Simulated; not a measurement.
# Al2HCl+ (quartet): correlated methods under varied settings

What do other methods and options give for Al2HCl+ (quartet) at this geometry, and how long do they take?

Method: the settings change from run to run; program: unnamed code, Gaussian basis.

14 further runs of the same task are left out: 3 that didn't finish, 11 set aside as unsound or not needed.

## 1. What is computed

The geometry is a PBE0/def2-TZVP stationary point (not a proven minimum) of the parent state, kept for this charge and spin.

4 atoms, charge 1, spin multiplicity 4.

Atoms are counted from 1 here; the program's logs count them from 0.

Bond lengths: Al1–Al2 2.540 Å, Al2–Cl3 2.112 Å, Al2–H4 1.583 Å. Angles: Al1–Al2–Cl3 115.3°, Al1–Al2–H4 123.6°, Cl3–Al2–H4 121.1°.

## 2. CISDT/STO-3G

The input, in.yaml:

```yaml
crystal:
  periodic: [false, false, false]
  atoms:
    - {symbol: Al, position_ang: [0.000000, -0.394814, 2.233308]}
    - {symbol: Al, position_ang: [0.000000, 0.833312, 0.009660]}
    - {symbol: Cl, position_ang: [0.000000, -0.402256, -1.703598]}
    - {symbol: H, position_ang: [0.000000, 2.410685, -0.120119]}
basis:
  gaussian: {orbitals: STO-3G}
total_charge: 1
magnetization: {spin_polarized: false, initial_magnetization: 3}
correlation: {active_space: {ras: {orbitals: [5, 3, 5], electrons: 13, max_holes: 3, max_particles: 3}, fixed_orbitals: true}}
output: {forces: true}
```

Run with:

```bash
$ dft run in.yaml --threads 1 --pin off --events-out ev --progress --plain --max-ram 2393MiB
```

Output:

```text
Functional definition: HF
  name "HF"
  cite "Fock, Z. Phys. 61, 126 (1930) doi:10.1007/BF01340294"
  parent pbe
  exchange = exact_x
  correlation = 0
291 factors; integrals over basis functions are off by at most 1.5e-4 eV
mean field evaluation 1: about -25379.2440 eV, gradient 1.8e1 eV
mean field evaluation 2: about -25379.2627 eV, gradient 1.8e1 eV
mean field evaluation 4: about -25383.5093 eV, gradient 8.3e0 eV
mean field evaluation 8: about -25385.2890 eV, gradient 1.0e0 eV
mean field evaluation 16: about -25385.3252 eV, gradient 9.7e-7 eV
mean field evaluation 32: about -25385.3089 eV, gradient 2.9e-1 eV
mean field evaluation 64: about -25385.1252 eV, gradient 4.3e-6 eV
mean field -25385.32519381 eV, -932.8934940809 hartree, gradient 9.7e-7 eV, S^2 3.750000; 7 other end points of the search recorded, 0 dependent functions left out
reference -25385.32519381 eV, -932.8934940809 hartree; 23, 20 occupied and 5, 8 virtual orbitals, 291 factors
state -25386.79773804 eV, -932.9476090835 hartree
the calculation of the forces begins
Total energy: -25386.79773804 eV, -932.9476090835 hartree
Atom 0 at     0.000000    -0.394814     2.233308 Å, force    -0.000000     0.499788    -0.935764 eV/Å
Atom 1 at     0.000000     0.833312     0.009660 Å, force    -0.000000    -0.013458     0.254000 eV/Å
Atom 2 at     0.000000    -0.402256    -1.703598 Å, force     0.000000     0.252375     0.515403 eV/Å
Atom 3 at     0.000000     2.410685    -0.120119 Å, force    -0.000000    -0.738705     0.166360 eV/Å
Dipole moment:    -0.000000     0.240542     1.621168 e Å
```

Wall time 5.5 s (1 thread of Arm Neoverse N1, shared host).

From the report: 41,033 determinants.

## 3. CASCI(11,8)/STO-3G

in.yaml, as its differences from that of step 2:

```diff
@@ -11,3 +11,2 @@
 magnetization: {spin_polarized: false, initial_magnetization: 3}
-correlation: {active_space: {ras: {orbitals: [5, 3, 5], electrons: 13, max_holes: 3, max_particles: 3}, fixed_orbitals: true}}
-output: {forces: true}
+correlation: {active_space: {window: {electrons: 11, orbitals: 8}, fixed_orbitals: true, states: [{multiplicity: 4, weights: [0.5, 0.5, 0.5, 1]}]}}
```

The command is unchanged.

Output, shortened:

```text
Functional definition: HF
  name "HF"
  cite "Fock, Z. Phys. 61, 126 (1930) doi:10.1007/BF01340294"
  parent pbe
[...]
486 factors; integrals over basis functions are off by at most 3.0e-8 eV
[...]
mean field -25385.32531884 eV, -932.8934986760 hartree, gradient 1.5e-6 eV, S^2 3.750000; 7 other end points of the search recorded, 0 dependent functions left out
reference -25385.32531884 eV, -932.8934986760 hartree; 23, 20 occupied and 5, 8 virtual orbitals, 486 factors
state -25385.34213247 eV, -932.8941165654 hartree
state -25384.96819745 eV, -932.8803747067 hartree
state -25382.02913314 eV, -932.7723660855 hartree
state -25381.92121298 eV, -932.7684000929 hartree
Total energy: -25383.23637780 eV, -932.8167315087 hartree
```

Wall time 1 s (1 thread of Arm Neoverse N1, shared host).

From the report: 300 determinants; active occupations (of the averaged states) 2.00, 2.00, 1.80, 1.60, 1.59, 1.00, 0.80, 0.21.

## 4. NEVPT4(SD)(5,5)/6-31G

The input, in.yaml:

```yaml
crystal:
  periodic: [false, false, false]
  atoms:
    - {symbol: Al, position_ang: [0.000000, -0.394814, 2.233308]}
    - {symbol: Al, position_ang: [0.000000, 0.833312, 0.009660]}
    - {symbol: Cl, position_ang: [0.000000, -0.402256, -1.703598]}
    - {symbol: H, position_ang: [0.000000, 2.410685, -0.120119]}
basis:
  gaussian: {orbitals: 6-31G}
total_charge: 1
magnetization: {spin_polarized: false, initial_magnetization: 3}
hamiltonian: {pseudopotentials: {relativity: scalar}}
correlation: {method: fic_nevpt4_sd, electrons: outside_noble_gas, active_space: {window: {electrons: 5, orbitals: 5}, states: [{multiplicity: 4, weights: [0.5, 0.5, 1]}]}}
accuracy: high
```

Same command.

Output, shortened:

```text
Functional definition: HF
  name "HF"
  cite "Fock, Z. Phys. 61, 126 (1930) doi:10.1007/BF01340294"
  parent pbe
[...]
893 factors; integrals over basis functions are off by at most 3.3e-9 eV
[...]
mean field -25728.75906560 eV, -945.5144560815 hartree, gradient 2.3e-8 eV, S^2 3.750000; 15 other end points of the search recorded, 0 dependent functions left out
reference -25728.75906560 eV, -945.5144560815 hartree; 23, 20 occupied and 18, 21 virtual orbitals, 893 factors
state -25728.46329718 eV, -945.5035867925 hartree
state -25728.10661510 eV, -945.4904789681 hartree
state -25728.06319047 eV, -945.4888831421 hartree
state -25728.46329718 eV, -945.5035867925 hartree; corrected -25731.29839676 eV, -945.6077747804 hartree
state -25728.10661510 eV, -945.4904789681 hartree; corrected -25730.80210683 eV, -945.5895364618 hartree
state -25728.06319047 eV, -945.4888831421 hartree; corrected -25730.65005004 eV, -945.5839484780 hartree
state -25728.71868158 eV, -945.5129719963 hartree
state -25728.44217986 eV, -945.5028107455 hartree
state -25726.67863248 eV, -945.4380015746 hartree
state -25728.71868158 eV, -945.5129719963 hartree; corrected -25731.39175420 eV, -945.6112056032 hartree
state -25728.44217986 eV, -945.5028107455 hartree; corrected -25731.05449020 eV, -945.5988113795 hartree
state -25726.67863248 eV, -945.4380015746 hartree; corrected -25729.41073210 eV, -945.5384043836 hartree
state -25728.46329718 eV, -945.5035867925 hartree; corrected -25731.29839676 eV, -945.6077747804 hartree
state -25728.10661510 eV, -945.4904789681 hartree; corrected -25730.80210683 eV, -945.5895364618 hartree
state -25728.06319047 eV, -945.4888831421 hartree; corrected -25730.65005004 eV, -945.5839484780 hartree
the orbitals are reached from a further start. From the first start the search ends at -25727.62953134 eV, -945.4729464632 hartree
Total energy: -25730.85015092 eV, -945.5913020495 hartree
Relativity: scalar
```

Run time: 15 s. Hardware: 1 thread of Arm Neoverse N1, shared host.

From the report: 12 determinants; active occupations (of the averaged states) 1.53, 1.47, 1.00, 0.72, 0.28.

## 5. HF/cc-pVDZ

The input, in.yaml:

```yaml
crystal:
  periodic: [false, false, false]
  atoms:
    - {symbol: Al, position_ang: [0.000000, -0.394814, 2.233308]}
    - {symbol: Al, position_ang: [0.000000, 0.833312, 0.009660]}
    - {symbol: Cl, position_ang: [0.000000, -0.402256, -1.703598]}
    - {symbol: H, position_ang: [0.000000, 2.410685, -0.120119]}
basis:
  gaussian: {orbitals: cc-pVDZ}
total_charge: 1
magnetization: {spin_polarized: true, initial_magnetization: 3}
hamiltonian: {xc: hf, pseudopotentials: {relativity: none}}
output: {orbitals: {seedname: orbitals}}
```

Launched as before.

Output, shortened:

```text
Functional definition: HF
  name "HF"
  cite "Fock, Z. Phys. 61, 126 (1930) doi:10.1007/BF01340294"
  parent pbe
[...]
600 factors; integrals over basis functions are off by at most 8.8e-4 eV
[...]
mean field -25676.50891624 eV, -943.5942985090 hartree, gradient 9.1e-6 eV, S^2 3.766735; 3 other end points of the search recorded, 0 dependent functions left out
reference -25676.50891624 eV, -943.5942985090 hartree; 23, 20 occupied and 36, 39 virtual orbitals, 600 factors
Total energy: -25676.50891624 eV, -943.5942985090 hartree
```

Run time: 5.5 s. Hardware: 1 thread of Arm Neoverse N1, shared host.

From the report: ⟨S²⟩ of the determinant 3.767 (pure quartet: 3.75).

## 6. MP2 on UHF/def2-SVP

in.yaml, as its differences from that of step 5:

```diff
@@ -8,6 +8,6 @@
 basis:
-  gaussian: {orbitals: cc-pVDZ}
+  gaussian: {orbitals: def2-SVP}
 total_charge: 1
 magnetization: {spin_polarized: true, initial_magnetization: 3}
-hamiltonian: {xc: hf, pseudopotentials: {relativity: none}}
-output: {orbitals: {seedname: orbitals}}
+correlation: {method: mp2, electrons: outside_noble_gas}
+accuracy: high
```

Same command.

Output, shortened:

```text
Functional definition: HF
  name "HF"
  cite "Fock, Z. Phys. 61, 126 (1930) doi:10.1007/BF01340294"
  parent pbe
[...]
1067 factors; integrals over basis functions are off by at most 7.9e-9 eV
[...]
mean field -25668.05091549 eV, -943.2834727146 hartree, gradient 6.6e-8 eV, S^2 3.767960; 14 other end points of the search recorded, 0 dependent functions left out
15 core orbitals not correlated: weight in the atoms' cores, before any rotation towards them, 1.000 or more for the frozen orbitals, at most 0.000 for the correlated occupied ones
reference -25668.05091549 eV, -943.2834727146 hartree; 8, 5 occupied and 36, 39 virtual orbitals, 1067 factors
second order -5.24427642 eV of doubles, -0.00000000 eV of singles
Total energy: -25673.29519191 eV, -943.4761963182 hartree
```

Run time: 11 s. Hardware: 1 thread of Arm Neoverse N1, shared host.

From the report: ⟨S²⟩ of the determinant 3.768 (pure quartet: 3.75).

## 7. CISD/def2-SVPD

The input, in.yaml:

```yaml
crystal:
  periodic: [false, false, false]
  atoms:
    - {symbol: Al, position_ang: [0.000000, -0.394814, 2.233308]}
    - {symbol: Al, position_ang: [0.000000, 0.833312, 0.009660]}
    - {symbol: Cl, position_ang: [0.000000, -0.402256, -1.703598]}
    - {symbol: H, position_ang: [0.000000, 2.410685, -0.120119]}
basis:
  gaussian: {orbitals: def2-SVPD, point_charges: [{charge: -0.50, position_ang: [3.595, 0.047, 0.815]}]}
total_charge: 1
magnetization: {spin_polarized: false, initial_magnetization: 3}
correlation: {active_space: {ras: {orbitals: [5, 3, 60], electrons: 13, max_holes: 2, max_particles: 2}, fixed_orbitals: true}}
scf: {lower_state_search: off}
```

Same command.

Output, shortened:

```text
Functional definition: HF
  name "HF"
  cite "Fock, Z. Phys. 61, 126 (1930) doi:10.1007/BF01340294"
  parent pbe
[...]
748 factors; integrals over basis functions are off by at most 9.1e-4 eV
[...]
mean field -25670.26753715 eV, -943.3649320579 hartree, gradient 2.5e-6 eV, S^2 3.750000; 0 other end points of the search recorded, 0 dependent functions left out
reference -25670.26753715 eV, -943.3649320579 hartree; 23, 20 occupied and 60, 63 virtual orbitals, 748 factors
state -25676.15200178 eV, -943.5811821445 hartree
Total energy: -25676.15200178 eV, -943.5811821445 hartree
Checks for a lower state left out: stability, starts, cluster_reference, orbital_swaps, neighbouring_geometries, increment
```

Run time: 2.4 min. Hardware: 1 thread of Arm Neoverse N1, shared host; peak memory 0.44 GiB.

From the report: 1,187,686 determinants.

## 8. All runs side by side

```tsv
level	correlated	functions	energy (eV)	time
CISDT/STO-3G	outside noble gas	28	-25386.7977	5.5 s
CASCI(11,8)/STO-3G (mean of several states)		28	-25383.2364	1 s
NEVPT4(SD)(5,5)/6-31G (mean of several states, relativity set)	outside noble gas	41	-25730.8502	15 s
HF/cc-pVDZ		59	-25676.5089	5.5 s
MP2 on UHF/def2-SVP	outside noble gas	59	-25673.2952	11 s
CISD/def2-SVPD (beside a point charge)	outside noble gas	83	-25676.1520	2.4 min
```

## 9. What came out

| quantity | value |
| --- | --- |
| runs | 6 |
| quickest | CASCI(11,8)/STO-3G (mean of several states), 1 s |
| slowest | CISD/def2-SVPD (beside a point charge), 2.4 min |

What this shows: Total energies in different bases, with other cores or another treatment of relativity can't be set against each other. CISD/def2-SVPD (beside a point charge) took 140 times as long as CASCI(11,8)/STO-3G (mean of several states); the jobs differ in more than the method.
